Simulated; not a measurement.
fcc Ag was calculated with PBEsol (plane waves, PAW).

Settings: plane-wave cutoff 520 eV, 28×28×28 k mesh, Fermi–Dirac smearing of a width set by the program, no spin polarisation, scalar-relativistic PAW data made under PBE.

Computed at the level's own relaxed cell.

Elastic tensor (GPa, Voigt notation, ions relaxed):

```
  145.4   105.5   105.5     0.0     0.0     0.0
  105.5   145.4   105.5     0.0     0.0     0.0
  105.5   105.5   145.4     0.0     0.0     0.0
    0.0     0.0     0.0    55.8     0.0     0.0
    0.0     0.0     0.0     0.0    55.8     0.0
    0.0     0.0     0.0     0.0     0.0    55.8
```

Worked from these constants: the tetragonal shear constant is C′ = (C11 − C12)/2 = 20.0 GPa against C44 = 55.8 GPa, so the tetragonal shear is the softer. The Zener ratio C44/C′ is 2.79 (1 for an isotropic solid), and the Cauchy pressure C12 − C44 is 49.7 GPa. With C11 + 2C12 = 356.4 GPa all three Born conditions hold; they don't test modes at the zone boundary.

Measured, for comparison: elastic constant C11 131 GPa, elastic constant C12 97.3 GPa, elastic constant C44 51.1 GPa (0 K, low-temperature values given for 0 K; zero-point effects included; as tabulated in Li et al. (2021), arXiv:2102.01972). Computed (rounded) less measured: elastic constant C11 +11 %, elastic constant C12 +8 %, elastic constant C44 +9 %.

Computed values are for the static lattice.
